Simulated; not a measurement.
Total density of states per atom from plane-wave PAW r²SCAN, in 0.25 eV bins, energy from the Fermi level:

```
E (eV) | states/eV/atom
    -7.85 |  0.00
    -7.60 |  0.00
    -7.35 |  0.00
    -7.10 |  0.00
    -6.85 |  0.00
    -6.60 |  0.00
    -6.35 | ## 0.29
    -6.10 | ##### 0.72
    -5.85 | ##### 0.79
    -5.60 | ###### 0.83
    -5.35 | ### 0.40
    -5.10 | ###### 0.88
    -4.85 | #### 0.53
    -4.60 | ##### 0.70
    -4.35 | ####### 0.99
    -4.10 | ########## 1.45
    -3.85 | ####################### 3.41
    -3.60 |  0.00
    -3.35 |  0.00
    -3.10 |  0.06
    -2.85 | ## 0.33
    -2.60 | ############## 2.06
    -2.35 | ############################## 4.47
    -2.10 | ######## 1.14
    -1.85 | ############# 1.88
    -1.60 | ###### 0.89
    -1.35 | ######## 1.13
    -1.10 | ###### 0.86
    -0.85 | ##### 0.69
    -0.60 | ##### 0.68
    -0.35 | #### 0.56
    -0.10 | ## 0.26
     0.15 | ## 0.23
     0.40 | ### 0.40
     0.65 | ## 0.34
     0.90 |  0.00
     1.15 |  0.00
     1.40 |  0.05
     1.65 | # 0.11
     1.90 | #### 0.53
     2.15 | ##### 0.73
     2.40 | ###### 0.87
     2.65 | ### 0.39
     2.90 | ## 0.26
     3.15 |  0.06
     3.40 |  0.02
     3.65 |  0.03
     3.90 |  0.06
     4.15 | # 0.16
     4.40 | ### 0.42
     4.65 | ### 0.44
```

**Question.** Which of these materials gives this?
A) NbSiAs, P4/nmm (Nb on 2c, Si on 2a, As on 2c)
B) Cu3AsSe4, I-42m (Cu on 4d, Cu on 2b, As on 2a, Se on 8i)
C) RbNdSe2, R-3m (Se on 6c, Nd on 3b, Rb on 3a)
D) Rb3AsF6, Fm-3m (Rb on 8c, Rb on 4b, As on 4a, F on 24e)

**Answer.** B, Cu3AsSe4, I-42m (Cu on 4d, Cu on 2b, As on 2a, Se on 8i). Within 0.5 eV of the Fermi level: Se 4p 57 %, Cu 3d 31 %, As 4s 5 %. Projections are on Löwdin-orthogonalised atomic valence shells; empty p or d shells of many metals are not among them.

The first step of the workflow began from a Materials Project structure, measured or hypothetical; the Crystallography Open Database copy checked does not list it. Its standing as an ambient phase is unchecked. The r²SCAN relaxation kept the symmetry of its start; its stability against distortions is not shown here. No spin polarisation was allowed. The measured gap is 0.88 eV (temperature not stated; phase assumed; as given in Sangtae Kim, Miso Lee, Changho Hong et al., Scientific Data (2020), doi:10.1038/s41597-020-00723-8), which this level misses. Scalar-relativistic: spin–orbit coupling is off unless named, which matters more the heavier the elements.

Potentials: the later of the program's two PAW sets.
